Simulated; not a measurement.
# LiNa− (doublet): inputs that go wrong at distance Li1–Na2 = 3.706 Å

3 inputs are run for LiNa− (doublet) as typed; the log has to tell whether the result can be used and what must change.

The runs use an electronic-structure code, Gaussian basis; the settings change from run to run.

38 further runs of the same task are left out: 20 for a known fault of the program, 11 that didn't finish, 7 set aside as unsound or not needed.

## (1) What is computed

The geometry derives from a PBE0/def2-TZVPD stationary point (not a proven minimum). One bond is set to the value named and the two fragments are kept rigid.

2 atoms, charge -1, spin multiplicity 2.

Atoms are counted from 1 here; the program's logs count them from 0.

No contacts short enough for the rule that draws bonds.

## (2) Attempt 1

Input file in.yaml:

```yaml
crystal:
  periodic: [false, false, false]
  atoms:
    - {symbol: Li, position_ang: [0.000000, 0.000000, 0.000000]}
    - {symbol: Na, position_ang: [0.000000, 0.000000, 3.706000]}
basis:
  gaussian: {orbitals: def2-SVPD, fitting: {mean_field: def2-universal-jkfit}}
total_charge: -1
magnetization: {spin_polarized: false, initial_magnetization: 1}
correlation: {active_space: {window: {electrons: 1, orbitals: 2}, states: [{multiplicity: 2, weights: [0.5, 1, 1, 0.5]}]}}
```

On the command line:

```bash
$ dft run in.yaml --threads 1 --pin off --events-out ev --progress --plain --max-ram 2393MiB
```

What it wrote:

```text
Functional definition: HF
  name "HF"
  cite "Fock, Z. Phys. 61, 126 (1930) doi:10.1007/BF01340294"
  parent pbe
  exchange = exact_x
  correlation = 0
163 factors; integrals over basis functions are off by at most 2.4e-1 eV
mean field evaluation 1: about -4604.7261 eV, gradient 1.1e0 eV
mean field evaluation 2: about -4604.7605 eV, gradient 3.2e-1 eV
mean field evaluation 4: about -4604.7669 eV, gradient 1.3e-1 eV
mean field evaluation 8: about -4604.8132 eV, gradient 6.6e-1 eV
mean field evaluation 16: about -4604.0402 eV, gradient 3.7e0 eV
mean field evaluation 32: about -4604.8376 eV, gradient 9.4e-4 eV
mean field evaluation 64: about -4603.8845 eV, gradient 3.7e-4 eV
mean field -4604.84273136 eV, -169.2248491031 hartree, gradient 6.2e-7 eV, S^2 0.750000; 11 other end points of the search recorded, 0 dependent functions left out
reference -4604.84273136 eV, -169.2248491031 hartree; 8, 7 occupied and 22, 23 virtual orbitals, 163 factors
Error: 4 states are sought, and the space of determinants holds 2 states of this symmetry and spin
```

Run time: 0.24 s. Hardware: 1 thread of Arm Neoverse V1, shared host.

**Diagnosis.** The run stopped with an error. It says: «4 states are sought, and the space of determinants holds 2 states of this symmetry and spin». Cure: ask for fewer states or enlarge the space.

## (3) Attempt 2

Input file in.yaml:

```yaml
crystal:
  periodic: [false, false, false]
  atoms:
    - {symbol: Li, position_ang: [0.000000, 0.000000, 0.000000]}
    - {symbol: Na, position_ang: [0.000000, 0.000000, 3.706000]}
basis:
  gaussian: {orbitals: STO-3G}
total_charge: -1
correlation: {active_space: {window: {electrons: 3, orbitals: 3}}}
magnetization: {spin_polarized: true, initial_magnetization: 1}
```

The command is unchanged.

What it wrote:

```text
Error: invalid value for `correlation.active_space`: it starts from restricted Hartree–Fock orbitals; set hamiltonian.xc: hf without magnetization.spin_polarized
```

It took 0.03 s on 1 thread of Arm Neoverse V1, shared host.

What is wrong: The run was refused. An active space is asked on unrestricted orbitals. Cure: drop spin_polarized: true.

## (4) Attempt 3

Input file in.yaml:

```yaml
crystal:
  periodic: [false, false, false]
  atoms:
    - {symbol: Li, position_ang: [0.000000, 0.000000, 0.000000]}
    - {symbol: Na, position_ang: [0.000000, 0.000000, 3.706000]}
basis:
  gaussian: {orbitals: def2-mTZVP}
total_charge: -1
magnetization: {spin_polarized: false, initial_magnetization: 1}
correlation: {method: fic_mrcisd_q, electrons: valence, active_space: {window: {electrons: 2, orbitals: 200}}}
```

The command is unchanged.

What it wrote:

```text
Functional definition: HF
  name "HF"
  cite "Fock, Z. Phys. 61, 126 (1930) doi:10.1007/BF01340294"
  parent pbe
  exchange = exact_x
  correlation = 0
262 factors; integrals over basis functions are off by at most 1.8e-4 eV
mean field evaluation 1: about -4606.4680 eV, gradient 1.0e0 eV
mean field evaluation 2: about -4606.4720 eV, gradient 1.0e0 eV
mean field evaluation 4: about -4606.4950 eV, gradient 9.9e-2 eV
mean field evaluation 8: about -4606.4954 eV, gradient 4.2e-2 eV
mean field evaluation 16: about -4606.5238 eV, gradient 4.3e-2 eV
mean field evaluation 32: about -4606.5167 eV, gradient 7.4e-4 eV
mean field -4606.52384611 eV, -169.2866289306 hartree, gradient 3.9e-6 eV, S^2 0.750000; 4 other end points of the search recorded, 0 dependent functions left out
reference -4606.52384611 eV, -169.2866289306 hartree; 8, 7 occupied and 14, 15 virtual orbitals, 262 factors
Error: 2 electrons in 200 orbitals form no window around the highest filled level of the reference
```

It took 0.15 s on 1 thread of Arm Neoverse V1, shared host.

What is wrong: The run stopped with an error. The active window can't be built from these electrons and orbitals. Fix: choose counts that fit the spin, the electrons and the basis.

## (5) Summary

| attempt | level | ended | cause | time |
| --- | --- | --- | --- | --- |
| 1 | CASSCF(1,2)/def2-SVPD | stopped by an error | 4 states are sought, and the space of determinants holds 2 states of this symmetry and spin | 0.24 s |
| 2 | CASSCF(3,3)/STO-3G | refused | an active space is asked on unrestricted orbitals | 0.03 s |
| 3 | MRCISD+Q(2,200)/def2-mTZVP | stopped by an error | the active window can't be built from these electrons and orbitals | 0.15 s |

2 stopped by an error, 1 refused.
